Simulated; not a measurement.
## Enthalpy of formation of some intermetallic compounds

Method: PBE0 (PAW; the unnamed code). References are measured values at room or unstated temperature, uncorrected unless marked, so that the deviations hold thermal and zero-point effects besides the level's error.

Values in eV/atom.

```tsv
solid	reference	PBE0	deviation (eV/atom)
L1₀ (CuAu-type) FePt	-0.238	-0.549	-0.311
CsCl-type AuZn (cubic form, which distorts at low temperature)	-0.235	-0.253	-0.018
L1₂ (Cu3Au-type) Al3Sc	-0.451	-0.527	-0.076
L1₂ (Cu3Au-type) Ni3Al	-0.420	-0.499	-0.079
antifluorite Mg2Ge	-0.398	-0.330	+0.068
ZrAl3 (I4/mmm, No. 139)	-0.502	-0.583	-0.081
```

Over these 6 solids the mean deviation is -0.083 eV/atom, the mean absolute deviation 0.106 eV/atom (median 0.078 eV/atom), and the worst case L1₀ (CuAu-type) FePt at -0.311 eV/atom; the value is below the reference in 5 of 6 cases.

Spin–orbit coupling is left out, also for the solids with elements from indium on (L1₀ (CuAu-type) FePt, CsCl-type AuZn); its size isn't shown.

Exact exchange on metals is sensitive to the k mesh. Formation is from the elements' reference phases, gases as molecules.

Differences are worked out from the printed values.

Each level is taken at its own relaxed cell. Caveats: symmetry holds this phase in the static calculation, where it need not be a minimum (CsCl-type AuZn). The unnamed code's density-functional and Hartree–Fock values are scalar-relativistic unless marked +SOC, with PAW data made under PBE.

The unnamed code's runs of these crystals have no spin polarisation, but for L1₀ (CuAu-type) FePt, L1₂ (Cu3Au-type) Ni3Al. Meta-GGAs and exact exchange favour moments, which can bear on L1₀ (CuAu-type) FePt, L1₂ (Cu3Au-type) Ni3Al.

Density-functional runs with spin start from parallel moments for L1₀ (CuAu-type) FePt, parallel moments for L1₂ (Cu3Au-type) Ni3Al.

Not in this set, of the intermetallic compounds with a reference value in our tables and a result at some level: 107 for no value at PBE0 (not run, a failed fit, an unstable or unbound cell, or a value held back for tests); 29 for a reference of another kind, counted apart; 10 for a doubt noted on the run at PBE0; 7 for a run that failed a test (PBE0); 1 for a run that ended without the magnetic order (PBE0); 1 for another kind of cell or another program. These can be a level's best or worst cases. At least 19 more with a reference value are held back for tests. Solids without a released value at any level aren't counted. Sums of energies from LAMMPS, tight-binding programs and other DFT programs aren't taken. Layered and molecular crystals are counted apart.

References as tabulated in Wang et al. (2021), doi:10.1038/s41598-021-94550-5; Nepal et al. (2020), arXiv:2007.11150.
